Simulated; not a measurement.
In plane-wave PAW PBEsol, In in the body-centred tetragonal structure (I4/mmm) relaxes to a = 3.373 Å, c = 4.492 Å. In has 12 nearest neighbours from 3.28 Å (cuboctahedral).

Electronic character: metallic (no gap).

Measured, for comparison: V (Å³/atom) 25.70 [static lattice; 0 K; as given in K. Lejaeghere, V. Van Speybroeck, G. Van Oost et al., Critical reviews in solid state and materials sciences (2013), arXiv:1204.2733] against 25.56. The calculation is for a static lattice.

Its axis ratio c/a = 1.33 departs by over 6 % from that of the usual cell of this phase: another minimum, or an error of the functional. The cell was relaxed with PBEsol under the symmetry of its start; its stability against distortions is not shown here. Axis ratios of metals converge slowly with the k-mesh, so a and c are less sure than the volume. Spin–orbit coupling is left out wherever it is not named.

Potentials: the earlier of the program's two PAW sets. The files were generated under PBE; for other functionals the program regenerates the frozen cores, and for LDA and PBEsol the local potential too.
